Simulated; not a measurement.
# SiC (triplet): one geometry, many settings at distance Si1–C2 = 3.142 Å

Aim: run SiC (triplet) at one geometry under a spread of methods and options, and see what each costs and gives.

Computed with an electronic-structure code, Gaussian basis. Level: the settings change from run to run.

25 further runs of the same task are left out: 3 for a known fault of the program, 21 that didn't finish, 1 set aside as unsound or not needed.

## (1) The system

The geometry derives from a PBE0/def2-TZVP stationary point (not a proven minimum). One bond is set to the value named and the two fragments are kept rigid.

2 atoms, charge 0, spin multiplicity 3.

Atoms are counted from 1 here; the program's logs count them from 0.

No contacts short enough for the rule that draws bonds.

## (2) NEVPT4(SD)(4,8)/6-31G

Contents of in.yaml:

```yaml
crystal:
  periodic: [false, false, false]
  atoms:
    - {symbol: Si, position_ang: [0.000000, 0.000000, 0.000000]}
    - {symbol: C, position_ang: [0.000000, 0.000000, 3.142000]}
basis:
  gaussian: {orbitals: 6-31G}
magnetization: {spin_polarized: false, initial_magnetization: 2}
correlation: {method: fic_nevpt4_sd, electrons: outside_noble_gas, active_space: {window: {electrons: 4, orbitals: 8}, states: [{multiplicity: 3, weights: [0.5, 1, 0.5, 1]}]}}
scf: {lower_state_search: full}
```

On the command line:

```console
dft run in.yaml --threads 1 --pin off --events-out ev --progress --plain --max-ram 2393MiB
```

Log, cut to the lines that bear on the results:

```text
Functional definition: HF
  name "HF"
  cite "Fock, Z. Phys. 61, 126 (1930) doi:10.1007/BF01340294"
  parent pbe
[...]
450 factors; integrals over basis functions are off by at most 4.5e-8 eV
[...]
mean field -8883.27032385 eV, -326.4541631046 hartree, gradient 8.3e-7 eV, S^2 2.000000; 33 other end points of the search recorded, 0 dependent functions left out
reference -8883.27032385 eV, -326.4541631046 hartree; 11, 9 occupied and 11, 13 virtual orbitals, 450 factors
state -8884.89169782 eV, -326.5137474988 hartree
state -8884.87478328 eV, -326.5131259011 hartree
state -8884.79732187 eV, -326.5102792468 hartree
state -8884.79147361 eV, -326.5100643273 hartree
state -8884.89169782 eV, -326.5137474988 hartree; corrected -8886.42165829 eV, -326.5699725093 hartree
state -8884.87478328 eV, -326.5131259011 hartree; corrected -8886.39419675 eV, -326.5689633162 hartree
state -8884.79732187 eV, -326.5102792468 hartree; corrected -8886.39798141 eV, -326.5691023999 hartree
state -8884.79147361 eV, -326.5100643273 hartree; corrected -8886.28502941 eV, -326.5649514904 hartree
Total energy: -8886.36301534 eV, -326.5678174204 hartree
```

It took 11 s on 1 thread of Arm Neoverse V1, shared host.

From the report: 192 determinants; active occupations (of the averaged states) 1.10, 0.96, 0.70, 0.62, 0.37, 0.25, 0.00, 0.00.

## (3) MRCISD+Q(2,4)/STO-3G

Contents of in.yaml:

```yaml
crystal:
  periodic: [false, false, false]
  atoms:
    - {symbol: Si, position_ang: [0.000000, 0.000000, 0.000000]}
    - {symbol: C, position_ang: [0.000000, 0.000000, 3.142000]}
basis:
  gaussian: {orbitals: STO-3G}
magnetization: {spin_polarized: false, initial_magnetization: 2}
correlation: {method: fic_mrcisd_q, electrons: outside_noble_gas, active_space: {window: {electrons: 2, orbitals: 4}}}
```

Launched as before.

Log, cut to the lines that bear on the results:

```text
Functional definition: HF
  name "HF"
  cite "Fock, Z. Phys. 61, 126 (1930) doi:10.1007/BF01340294"
  parent pbe
[...]
151 factors; integrals over basis functions are off by at most 2.8e-5 eV
[...]
mean field -8778.33082713 eV, -322.5977077307 hartree, gradient 9.7e-6 eV, S^2 2.000000; 24 other end points of the search recorded, 0 dependent functions left out
reference -8778.33082713 eV, -322.5977077307 hartree; 11, 9 occupied and 3, 5 virtual orbitals, 151 factors
state -8778.33082857 eV, -322.5977077835 hartree
contracted CI cycle   1: correlation 0.00000000 eV, 0.0000000000 hartree, residual 5.35e0 eV
contracted CI cycle   2: correlation -1.18206348 eV, -0.0434400315 hartree, residual 1.67e0 eV
contracted CI cycle   3: correlation -1.27165128 eV, -0.0467323226 hartree, residual 5.21e-1 eV
contracted CI cycle   4: correlation -1.29464441 eV, -0.0475773044 hartree, residual 6.21e-1 eV
[...]
contracted CI cycle  13: correlation -4.17480851 eV, -0.1534213828 hartree, residual 3.39e-4 eV
contracted CI cycle  14: correlation -4.17480852 eV, -0.1534213831 hartree, residual 2.46e-4 eV
contracted CI cycle  15: correlation -4.17480852 eV, -0.1534213833 hartree, residual 1.50e-4 eV
contracted CI cycle  16: correlation -4.17480852 eV, -0.1534213833 hartree, residual 5.33e-5 eV
contracted CI cycle  17: correlation -4.17480852 eV, -0.1534213833 hartree, residual 2.31e-5 eV
state -8776.47396226 eV, -322.5294692055 hartree; corrected -8783.81475275 eV, -322.7992382799 hartree
state -8776.47396226 eV, -322.5294692055 hartree; corrected -8783.81475275 eV, -322.7992382799 hartree
the orbitals are reached from a further start. From the first start the search ends at -8778.33082857 eV, -322.5977077835 hartree
WARN: the results are in doubt because another end's mean lies 1.857 eV lower, and its corrected mean 3.964 eV higher
Total energy: -8783.81475275 eV, -322.7992382799 hartree
In doubt: another end's mean lies 1.857 eV lower, and its corrected mean 3.964 eV higher
```

Run time: 1.5 s. Hardware: 1 thread of Arm Neoverse V1, shared host.

From the report: 8 determinants; active occupations 0.55, 0.55, 0.45, 0.45. Mind the lines of doubt at the end of the log.

## (4) CCSD on ROHF/def2-mTZVP

Contents of in.yaml:

```yaml
crystal:
  periodic: [false, false, false]
  atoms:
    - {symbol: Si, position_ang: [0.000000, 0.000000, 0.000000]}
    - {symbol: C, position_ang: [0.000000, 0.000000, 3.142000]}
basis:
  gaussian: {orbitals: def2-mTZVP}
magnetization: {spin_polarized: false, initial_magnetization: 2}
correlation: {method: ccsd, electrons: outside_noble_gas}
scf: {lower_state_search: off}
```

The command is unchanged.

Log, cut to the lines that bear on the results:

```text
Functional definition: HF
  name "HF"
  cite "Fock, Z. Phys. 61, 126 (1930) doi:10.1007/BF01340294"
  parent pbe
[...]
354 factors; integrals over basis functions are off by at most 5.5e-4 eV
[...]
mean field -8884.11707630 eV, -326.4852806830 hartree, gradient 1.9e-6 eV, S^2 2.000000; 0 other end points of the search recorded, 0 dependent functions left out
6 core orbitals not correlated: weight in the atoms' cores, before any rotation towards them, 1.000 or more for the frozen orbitals, at most 0.000 for the correlated occupied ones
reference -8884.11707630 eV, -326.4852806830 hartree; 5, 3 occupied and 30, 32 virtual orbitals, 354 factors
second order -3.03382336 eV of doubles, -0.07475527 eV of singles
cycle   1  -3.79150144 eV  change   -6.8e-1 eV  update   9.3e-2
[...]
cycle  28  -4.37575474 eV  change    1.3e-6 eV  update   1.3e-6
Total energy: -8888.49283104 eV, -326.6460867039 hartree
Checks for a lower state left out: stability, starts, cluster_reference, orbital_swaps, neighbouring_geometries, increment
```

Wall time 0.57 s (1 thread of Arm Neoverse V1, shared host).

From the report: correlation -4.3758 eV; T1 0.091; largest double amplitude 0.19.

## (5) CCSDT(Q) on ROHF/cc-pVDZ

Contents of in.yaml:

```yaml
crystal:
  periodic: [false, false, false]
  atoms:
    - {symbol: Si, position_ang: [0.000000, 0.000000, 0.000000]}
    - {symbol: C, position_ang: [0.000000, 0.000000, 3.142000]}
basis:
  gaussian: {orbitals: cc-pVDZ}
magnetization: {spin_polarized: false, initial_magnetization: 2}
hamiltonian: {pseudopotentials: {relativity: none}}
correlation: {method: ccsdt_q, electrons: outside_noble_gas}
```

Same command.

Log, cut to the lines that bear on the results:

```text
Functional definition: HF
  name "HF"
  cite "Fock, Z. Phys. 61, 126 (1930) doi:10.1007/BF01340294"
  parent pbe
[...]
568 factors; integrals over basis functions are off by at most 1.9e-7 eV
[...]
mean field -8883.96882862 eV, -326.4798326815 hartree, gradient 3.0e-6 eV, S^2 2.000000; 32 other end points of the search recorded, 0 dependent functions left out
[...]
determinant -8883.96882862 eV, -326.4798326815 hartree, with singles and doubles -8888.49511858 eV, -326.6461707694 hartree
determinant -8883.83597925 eV, -326.4749505573 hartree, with singles and doubles -8888.32747024 eV, -326.6400098064 hartree
determinant -8883.70112710 eV, -326.4699948321 hartree, with singles and doubles -8888.14928550 eV, -326.6334616380 hartree
determinant -8883.56566052 eV, -326.4650165271 hartree, with singles and doubles -8888.06461608 eV, -326.6303500944 hartree
[...]
determinant -8883.32303489 eV, -326.4561001997 hartree, with singles and doubles -8888.90413616 eV, -326.6612018883 hartree
determinant -8881.50301350 eV, -326.3892156473 hartree, with singles and doubles -8888.82056101 eV, -326.6581305583 hartree
unrestricted determinant -8885.35078189 eV, -326.5306185274 hartree, S^2 3.0381
6 core orbitals not correlated: weight in the atoms' cores, before any rotation towards them, 1.000 or more for the frozen orbitals, at most 0.000 for the correlated occupied ones
reference -8883.38618522 eV, -326.4584209313 hartree; 5, 3 occupied and 21, 23 virtual orbitals, 568 factors
second order -3.93553368 eV of doubles, -0.12754754 eV of singles
cycle   1  -4.76993709 eV  change   -9.6e-1 eV  update   1.3e-1
[...]
cycle  57  -6.12498484 eV  change   -1.8e-7 eV  update   7.5e-7
perturbative correction -0.05859816 eV, -0.0021534426 hartree
WARN: these amplitudes may be one of several solutions (largest doubles amplitude 0.44, level shift 1.27 eV)
Total energy: -8889.56976822 eV, -326.6856634152 hartree
```

Wall time 18 s (1 thread of Arm Neoverse V1, shared host).

From the report: correlation -6.1836 eV; T1 0.061; largest double amplitude 0.44. The report flags that the cluster equations may have other roots.

## (6) The runs in one table

 † marks a result that the program doubts.

| level | correlated | functions | energy (eV) | time |
| --- | --- | --- | --- | --- |
| NEVPT4(SD)(4,8)/6-31G (mean of several states) | outside noble gas | 22 | -8886.3630 | 11 s |
| MRCISD+Q(2,4)/STO-3G † | outside noble gas | 14 | -8783.8148 | 1.5 s |
| CCSD on ROHF/def2-mTZVP | outside noble gas | 41 | -8888.4928 | 0.57 s |
| CCSDT(Q) on ROHF/cc-pVDZ † | outside noble gas | 32 | -8889.5698 | 18 s |

## (7) What came out

| quantity | value |
| --- | --- |
| runs | 4 |
| quickest | CCSD on ROHF/def2-mTZVP, 0.57 s |
| slowest | CCSDT(Q) on ROHF/cc-pVDZ †, 18 s |

What this shows: Total energies in different bases, with other cores or another treatment of relativity can't be set against each other. CCSDT(Q) on ROHF/cc-pVDZ † took 32 times as long as CCSD on ROHF/def2-mTZVP; the jobs differ in more than the method.
